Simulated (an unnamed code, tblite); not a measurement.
# The cluster WS₂: spin states and exact exchange

Aim: set other spin states of the cluster WS₂ against its singlet, on many levels of theory.

Computed with the unnamed code, Gaussian basis. Level: as each input shows.

Levels to be run: triplet, relaxed (GFN1-xTB, GFN2-xTB, PBE0-D4/def2-TZVP, PBE-D4/def2-TZVP, r2SCAN-D4/def2-TZVP, B97M-V/def2-TZVP, B3LYP-D4/def2-TZVP, r2SCANh-D4/def2-TZVP, B2PLYP/def2-TZVP, HSE06-D4/def2-TZVP, LC-ωPBE/def2-TZVP, r2SCAN0-D4/def2-TZVP, BLYP-D4/def2-TZVP, ωB97M-V/def2-TZVP, LDA/def2-TZVP, HF/def2-TZVP, revPBE-D4/def2-TZVP, CCSD(T)/def2-TZVPP, MP2/def2-TZVP, RPA/def2-TZVP, MP2/def2-QZVPP); quintet, relaxed (GFN1-xTB, GFN2-xTB, PBE0-D4/def2-TZVP, PBE-D4/def2-TZVP, r2SCAN-D4/def2-TZVP, B97M-V/def2-TZVP, B3LYP-D4/def2-TZVP, r2SCANh-D4/def2-TZVP, B2PLYP/def2-TZVP, HSE06-D4/def2-TZVP, LC-ωPBE/def2-TZVP, r2SCAN0-D4/def2-TZVP, BLYP-D4/def2-TZVP, ωB97M-V/def2-TZVP, LDA/def2-TZVP, HF/def2-TZVP, revPBE-D4/def2-TZVP, CCSD(T)/def2-TZVPP, MP2/def2-TZVP, RPA/def2-TZVP, MP2/def2-QZVPP); broken-symmetry singlet, at the geometry of the singlet (PBE0-D4/def2-TZVP, PBE-D4/def2-TZVP, r2SCAN-D4/def2-TZVP); the singlet's energies come from earlier runs.

21 further runs of the same task are left out: 20 that didn't finish, 1 set aside as unsound or not needed.

### Step 1. The geometry

The singlet was relaxed beforehand with PBE-D4/def2-TZVP. At that level it is the lowest of the isomers that a small search found.

3 atoms, charge 0, spin multiplicity 1.

Atoms are counted from 1 here; the program's logs count them from 0.

Bond lengths: W1–S2 2.104 Å, W1–S3 2.104 Å. Angles: S2–W1–S3 107.1°.

As a file:

```xyz
3
charge 0, multiplicity 1
W     0.8269    0.1008    0.0131
S    -0.2186   -1.6949    0.3444
S    -0.6084    1.5941   -0.3575
```

W takes a core potential in the def2 sets. No spin-orbit coupling is included.

### Step 2. Relaxing the triplet

in.yaml

```yaml
crystal:
  periodic: [false, false, false]
  atoms:
    - {symbol: W, position_ang: [0.826907, 0.100798, 0.013119]}
    - {symbol: S, position_ang: [-0.218560, -1.694948, 0.344406]}
    - {symbol: S, position_ang: [-0.608357, 1.594150, -0.357525]}
basis:
  gaussian: {orbitals: def2-TZVP}
magnetization: {spin_polarized: true, initial_magnetization: 2}
hamiltonian: {xc: pbe, dispersion: d4}
scf: {lower_state_search: "off"}
output: {orbitals: {seedname: orbitals}}
relax: {f_tol: 0.02, max_steps: 100}
```

Run with:

```console
dft run in.yaml --threads 2 --pin off --events-out ev --progress --plain --max-ram 4352MiB
```

Log (excerpt; [...] marks lines left out):

```text
Functional definition: PBE
  name "PBE"
  cite "Perdew, Burke & Ernzerhof, Phys. Rev. Lett. 77, 3865 (1996) doi:10.1103/PhysRevLett.77.3865"
  parent pbe
[...]
846 factors; their error is unknown
[...]
mean field -23489.85017606 eV, -863.2360719777 hartree, gradient 5.1e-6 eV, S^2 2.027107; 0 other end points of the search recorded, 0 dependent functions left out
[...]
reference -23489.85020990 eV, -863.2360732215 hartree; 24, 22 occupied and 90, 92 virtual orbitals, 846 factors
relax step   1: F+E_penalty+E_count = -23489.96228209 eV  Δ(F+E_penalty+E_count) = +0.000e0 eV  max|allowed force component| = 7.981e-1 eV/Å  Δτ_max = 0.0000 Å  (18 SCF iters, accepted)
[...]
relax step   3: F+E_penalty+E_count = -23490.00938044 eV  Δ(F+E_penalty+E_count) = -2.118e-2 eV  max|allowed force component| = 6.614e-2 eV/Å  Δτ_max = 0.0519 Å  (27 SCF iters, accepted)
[...]
relax step   4: F+E_penalty+E_count = -23490.00968373 eV  Δ(F+E_penalty+E_count) = -3.033e-4 eV  max|allowed force component| = 5.473e-3 eV/Å  Δτ_max = 0.0069 Å  (23 SCF iters, accepted)
Total energy: -23490.00971750 eV, -863.2419350177 hartree
Atom 0 at     0.782863     0.095429     0.012420 Å, force     0.005473     0.000667     0.000087 eV/Å
Atom 1 at    -0.187390    -1.769454     0.361229 Å, force    -0.002150    -0.005280     0.001012 eV/Å
Atom 2 at    -0.595483     1.674024    -0.373649 Å, force    -0.003323     0.004613    -0.001099 eV/Å
Dipole moment:     0.618819     0.075432     0.009818 e Å
Checks for a lower state left out: stability, starts, cluster_reference, orbital_swaps, neighbouring_geometries, increment
```

It took 14 s on 2 threads of Arm Neoverse N1, shared host.

Step by step:

```tsv
step	energy from step 1 (eV)	largest force component (eV/Å)
1	0.0000	0.7981
2	-0.0259	0.4869
3	-0.0471	0.0661
4	-0.0474	0.0055
```

Distances of close pairs at the start and the end, largest changes first:

```tsv
bond	before (Å)	after (Å)	change (Å)
W1–S2	2.104	2.131	+0.027
W1–S3	2.104	2.131	+0.027
```

### Step 3. Triplet, GFN1-xTB

Tight binding, by tblite at 300 K electronic temperature and without a spin-polarisation term:

```python
tblite.interface.Calculator('GFN1-xTB', numbers, positions, charge=0, uhf=2).singlepoint()
```

Energy -260.5501 eV.

### Step 4. Triplet, GFN2-xTB

Tight binding, by tblite at 300 K electronic temperature and without a spin-polarisation term:

```python
tblite.interface.Calculator('GFN2-xTB', numbers, positions, charge=0, uhf=2).singlepoint()
```

Energy -241.6149 eV.

### Step 5. Triplet, PBE0-D4/def2-TZVP

start.molden holds the orbitals of an earlier run on this state, given as this run's starting guess.

in.yaml

```yaml
crystal:
  periodic: [false, false, false]
  atoms:
    - {symbol: W, position_ang: [0.782863, 0.095429, 0.012420]}
    - {symbol: S, position_ang: [-0.187390, -1.769454, 0.361229]}
    - {symbol: S, position_ang: [-0.595483, 1.674024, -0.373649]}
basis:
  gaussian: {orbitals: def2-TZVP, initial_orbitals: start.molden}
magnetization: {spin_polarized: true, initial_magnetization: 2}
hamiltonian: {xc: pbe0, dispersion: d4}
output: {orbitals: {seedname: orbitals}}
```

Launched as before.

Log (excerpt; [...] marks lines left out):

```text
Functional definition: PBE0
  name "PBE0"
  cite "Adamo & Barone, J. Chem. Phys. 110, 6158 (1999) doi:10.1063/1.478522"
  cite "Perdew, Burke & Ernzerhof, Phys. Rev. Lett. 77, 3865 (1996) doi:10.1103/PhysRevLett.77.3865"
  parent pbe
[...]
942 factors; their error is unknown
[...]
mean field -23489.83413599 eV, -863.2354825163 hartree, gradient 9.3e-6 eV, S^2 2.051831; 2 other end points of the search recorded, 0 dependent functions left out
reference -23489.83416072 eV, -863.2354834251 hartree; 24, 22 occupied and 90, 92 virtual orbitals, 942 factors
Total energy: -23489.92782235 eV, -863.2389254266 hartree
```

Wall time 14 s (2 threads of Arm Neoverse N1, shared host).

Report: HOMO -6.36 eV, LUMO -3.83 eV (over both spins); ⟨S²⟩ 2.052 (pure: 2.00).

### Step 6. Triplet, PBE-D4/def2-TZVP

Edit in.yaml of step 5 so:

```diff
@@ -9,3 +9,4 @@
 magnetization: {spin_polarized: true, initial_magnetization: 2}
-hamiltonian: {xc: pbe0, dispersion: d4}
+hamiltonian: {xc: pbe, dispersion: d4}
+scf: {omitted_lower_state_checks: [starts]}
 output: {orbitals: {seedname: orbitals}}
```

The command is unchanged.

Log (excerpt; [...] marks lines left out):

```text
Functional definition: PBE
  name "PBE"
  cite "Perdew, Burke & Ernzerhof, Phys. Rev. Lett. 77, 3865 (1996) doi:10.1103/PhysRevLett.77.3865"
  parent pbe
[...]
846 factors; their error is unknown
[...]
mean field -23489.90038565 eV, -863.2379171464 hartree, gradient 1.3e-5 eV, S^2 2.032356; 0 other end points of the search recorded, 0 dependent functions left out
reference -23489.90041942 eV, -863.2379183875 hartree; 24, 22 occupied and 90, 92 virtual orbitals, 846 factors
Total energy: -23490.00971750 eV, -863.2419350177 hartree
Checks for a lower state left out: starts
```

Wall time 4.5 s (2 threads of Arm Neoverse N1, shared host).

Report: HOMO -5.09 eV, LUMO -4.49 eV (over both spins); ⟨S²⟩ 2.032 (pure: 2.00).

### Step 7. Triplet, r2SCAN-D4/def2-TZVP

Edit in.yaml of step 6 so:

```diff
@@ -9,3 +9,3 @@
 magnetization: {spin_polarized: true, initial_magnetization: 2}
-hamiltonian: {xc: pbe, dispersion: d4}
+hamiltonian: {xc: r2scan, dispersion: d4}
 scf: {omitted_lower_state_checks: [starts]}
```

The command is unchanged.

Log (excerpt; [...] marks lines left out):

```text
Functional definition: r2SCAN
  name "r2SCAN"
  cite "Furness, Kaplan, Ning, Perdew & Sun, J. Phys. Chem. Lett. 11, 8208 (2020) doi:10.1021/acs.jpclett.0c02405"
  cite "Furness, Kaplan, Ning, Perdew & Sun, J. Phys. Chem. Lett. 11, 9248 (2020) doi:10.1021/acs.jpclett.0c03077"
  parent r2scan
[...]
846 factors; their error is unknown
[...]
mean field -23497.47169448 eV, -863.5161576139 hartree, gradient 2.1e-5 eV, S^2 2.051555; 0 other end points of the search recorded, 0 dependent functions left out
reference -23497.47170679 eV, -863.5161580660 hartree; 24, 22 occupied and 90, 92 virtual orbitals, 846 factors
Total energy: -23497.49258764 eV, -863.5169254233 hartree
Checks for a lower state left out: starts
```

It took 14 s on 2 threads of Arm Neoverse N1, shared host.

From the report: HOMO -5.53 eV, LUMO -4.48 eV (over both spins); ⟨S²⟩ 2.052 (pure: 2.00).

### Step 8. Triplet, B97M-V/def2-TZVP

Edit in.yaml of step 7 so:

```diff
@@ -9,3 +9,3 @@
 magnetization: {spin_polarized: true, initial_magnetization: 2}
-hamiltonian: {xc: r2scan, dispersion: d4}
+hamiltonian: {xc: {name: B97M-V}}
 scf: {omitted_lower_state_checks: [starts]}
```

The command is unchanged.

Log (excerpt; [...] marks lines left out):

```text
Functional definition: B97M-V
  name "B97M-V"
  cite "Mardirossian & Head-Gordon, J. Chem. Phys. 142, 074111 (2015) doi:10.1063/1.4907719"
  cite "Becke, J. Chem. Phys. 107, 8554 (1997) doi:10.1063/1.475007"
  cite "Vydrov & Van Voorhis, J. Chem. Phys. 133, 244103 (2010) doi:10.1063/1.3521275"
  # Of w^i u^j: cxij and so on, Table III.
[...]
  gx(w, u) = cx00 + cx01*u + cx02*u^2 + (cx10 + cx11*u)*w
[...]
      + integral(e_c_pw_mod_opposite_spin*gos(b97_w_opposite, b97_u_opposite)) + vv10(b, c)
[...]
846 factors; their error is unknown
[...]
mean field -23492.05841506 eV, -863.3172232642 hartree, gradient 1.2e-5 eV, S^2 2.053316; 0 other end points of the search recorded, 0 dependent functions left out
reference -23492.05846509 eV, -863.3172251027 hartree; 24, 22 occupied and 90, 92 virtual orbitals, 846 factors
Total energy: -23492.05846509 eV, -863.3172251027 hartree
Checks for a lower state left out: starts
```

It took 25 s on 2 threads of Arm Neoverse N1, shared host.

Report: HOMO -5.46 eV, LUMO -4.61 eV (over both spins); ⟨S²⟩ 2.053 (pure: 2.00).

### Step 9. Triplet, B3LYP-D4/def2-TZVP

Edit in.yaml of step 8 so:

```diff
@@ -9,3 +9,3 @@
 magnetization: {spin_polarized: true, initial_magnetization: 2}
-hamiltonian: {xc: {name: B97M-V}}
+hamiltonian: {xc: {name: B3LYP}, dispersion: d4}
 scf: {omitted_lower_state_checks: [starts]}
```

Same command.

Log (excerpt; [...] marks lines left out):

```text
Functional definition: B3LYP
  name "B3LYP"
  cite "Stephens, Devlin, Chabalowski & Frisch, J. Phys. Chem. 98, 11623 (1994) doi:10.1021/j100096a001"
  cite "Becke, Phys. Rev. A 38, 3098 (1988) doi:10.1103/PhysRevA.38.3098"
  cite "Lee, Yang & Parr, Phys. Rev. B 37, 785 (1988) doi:10.1103/PhysRevB.37.785"
  cite "Vosko, Wilk & Nusair, Can. J. Phys. 58, 1200 (1980) doi:10.1139/p80-159"
[...]
935 factors; their error is unknown
[...]
mean field -23499.16322779 eV, -863.5783203162 hartree, gradient 2.0e-5 eV, S^2 2.026607; 0 other end points of the search recorded, 0 dependent functions left out
reference -23499.16342827 eV, -863.5783276839 hartree; 24, 22 occupied and 90, 92 virtual orbitals, 935 factors
Total energy: -23499.34640261 eV, -863.5850518669 hartree
Checks for a lower state left out: starts
```

Wall time 7 s (2 threads of Arm Neoverse N1, shared host).

Report: HOMO -6.07 eV, LUMO -3.94 eV (over both spins); ⟨S²⟩ 2.027 (pure: 2.00).

### Step 10. Triplet, r2SCANh-D4/def2-TZVP

Edit in.yaml of step 9 so:

```diff
@@ -9,3 +9,3 @@
 magnetization: {spin_polarized: true, initial_magnetization: 2}
-hamiltonian: {xc: {name: B3LYP}, dispersion: d4}
+hamiltonian: {xc: {name: r2SCANh}, dispersion: d4}
 scf: {omitted_lower_state_checks: [starts]}
```

Same command.

Log (excerpt; [...] marks lines left out):

```text
Functional definition: r2SCANh
  name "r2SCANh"
  cite "Bursch, Neugebauer, Ehlert & Grimme, J. Chem. Phys. 156, 134105 (2022) doi:10.1063/5.0086040"
  cite "Furness, Kaplan, Ning, Perdew & Sun, J. Phys. Chem. Lett. 11, 8208 (2020) doi:10.1021/acs.jpclett.0c02405"
  cite "Furness, Kaplan, Ning, Perdew & Sun, J. Phys. Chem. Lett. 11, 9248 (2020) doi:10.1021/acs.jpclett.0c03077"
  parent r2scan
[...]
846 factors; their error is unknown
[...]
mean field -23496.59968060 eV, -863.4841116947 hartree, gradient 1.3e-5 eV, S^2 2.058967; 0 other end points of the search recorded, 0 dependent functions left out
reference -23496.59969178 eV, -863.4841121055 hartree; 24, 22 occupied and 90, 92 virtual orbitals, 846 factors
Total energy: -23496.62378071 eV, -863.4849973574 hartree
Checks for a lower state left out: starts
```

Run time: 15 s. Hardware: 2 threads of Arm Neoverse N1, shared host.

HOMO -5.98 eV, LUMO -4.22 eV (over both spins); ⟨S²⟩ 2.059 (pure: 2.00).

### Step 11. Triplet, B2PLYP/def2-TZVP

Edit in.yaml of step 10 so:

```diff
@@ -9,4 +9,3 @@
 magnetization: {spin_polarized: true, initial_magnetization: 2}
-hamiltonian: {xc: {name: r2SCANh}, dispersion: d4}
+hamiltonian: {xc: {name: B2PLYP}}
 scf: {omitted_lower_state_checks: [starts]}
-output: {orbitals: {seedname: orbitals}}
```

Launched as before.

Log (excerpt; [...] marks lines left out):

```text
Functional definition: B2PLYP
  name "B2PLYP"
  cite "Grimme, J. Chem. Phys. 124, 034108 (2006) doi:10.1063/1.2148954"
  cite "Becke, Phys. Rev. A 38, 3098 (1988) doi:10.1103/PhysRevA.38.3098"
  cite "Lee, Yang & Parr, Phys. Rev. B 37, 785 (1988) doi:10.1103/PhysRevB.37.785"
[...]
810 factors; integrals over basis functions are off by at most 8.3e-4 eV
[...]
mean field -23480.49723922 eV, -862.8923578888 hartree, gradient 2.0e-6 eV, S^2 2.078218; 0 other end points of the search recorded, 0 dependent functions left out
10 core orbitals not correlated: weight in the atoms' cores, before any rotation towards them, 1.000 or more for the frozen orbitals, at most 0.000 for the correlated occupied ones
reference -23480.49736497 eV, -862.8923625100 hartree; 14, 12 occupied and 90, 92 virtual orbitals, 810 factors
second order -24.43824776 eV of doubles, -0.00000000 eV of singles
Total energy: -23487.09569187 eV, -863.1348465509 hartree
Checks for a lower state left out: starts
```

It took 12 s on 2 threads of Arm Neoverse N1, shared host.

From the report: ⟨S²⟩ 2.078 (pure: 2.00).

### Step 12. Triplet, HSE06-D4/def2-TZVP

Edit in.yaml of step 11 so:

```diff
@@ -9,3 +9,4 @@
 magnetization: {spin_polarized: true, initial_magnetization: 2}
-hamiltonian: {xc: {name: B2PLYP}}
+hamiltonian: {xc: hse06, dispersion: d4}
 scf: {omitted_lower_state_checks: [starts]}
+output: {orbitals: {seedname: orbitals}}
```

Launched as before.

Log (excerpt; [...] marks lines left out):

```text
Functional definition: HSE06
  name "HSE06"
  cite "Heyd, Scuseria & Ernzerhof, J. Chem. Phys. 118, 8207 (2003) doi:10.1063/1.1564060"
  cite "Krukau, Vydrov, Izmaylov & Scuseria, J. Chem. Phys. 125, 224106 (2006) doi:10.1063/1.2404663"
  cite "Heyd & Scuseria, J. Chem. Phys. 120, 7274 (2004) doi:10.1063/1.1668634"
  cite "Ernzerhof & Perdew, J. Chem. Phys. 109, 3313 (1998) doi:10.1063/1.476928"
[...]
942 factors; their error is unknown
61 factors; integrals over basis functions are off by at most 4.9e-6 eV
[...]
mean field -23489.44998910 eV, -863.2213653783 hartree, gradient 1.9e-5 eV, S^2 2.052601; 0 other end points of the search recorded, 0 dependent functions left out
reference -23489.45002205 eV, -863.2213665893 hartree; 24, 22 occupied and 90, 92 virtual orbitals, 942 factors
Total energy: -23489.54084675 eV, -863.2247043356 hartree
Checks for a lower state left out: starts
```

Run time: 7 s. Hardware: 2 threads of Arm Neoverse N1, shared host.

Report: HOMO -5.96 eV, LUMO -4.19 eV (over both spins); ⟨S²⟩ 2.053 (pure: 2.00).

### Step 13. Triplet, LC-ωPBE/def2-TZVP

Edit in.yaml of step 12 so:

```diff
@@ -9,3 +9,3 @@
 magnetization: {spin_polarized: true, initial_magnetization: 2}
-hamiltonian: {xc: hse06, dispersion: d4}
+hamiltonian: {xc: {name: LC-wPBE}}
 scf: {omitted_lower_state_checks: [starts]}
```

Same command.

Log (excerpt; [...] marks lines left out):

```text
Functional definition: LC-wPBE
  name "LC-wPBE"
  cite "Vydrov & Scuseria, J. Chem. Phys. 125, 234109 (2006) doi:10.1063/1.2409292"
  cite "Heyd & Scuseria, J. Chem. Phys. 120, 7274 (2004) doi:10.1063/1.1668634"
  cite "Ernzerhof & Perdew, J. Chem. Phys. 109, 3313 (1998) doi:10.1063/1.476928"
  cite "Perdew, Burke & Ernzerhof, Phys. Rev. Lett. 77, 3865 (1996) doi:10.1103/PhysRevLett.77.3865"
  parent pbe
[...]
846 factors; their error is unknown
235 factors; integrals over basis functions are off by at most 2.8e-5 eV
[...]
mean field -23490.89903931 eV, -863.2746169915 hartree, gradient 1.6e-5 eV, S^2 2.068335; 0 other end points of the search recorded, 0 dependent functions left out
reference -23490.89903932 eV, -863.2746169917 hartree; 24, 22 occupied and 90, 92 virtual orbitals, 846 factors
Total energy: -23490.89903932 eV, -863.2746169917 hartree
Checks for a lower state left out: starts
```

It took 15 s on 2 threads of Arm Neoverse N1, shared host.

Report: HOMO -8.97 eV, LUMO -1.82 eV (over both spins); ⟨S²⟩ 2.068 (pure: 2.00).

[end of part 1 of 4]
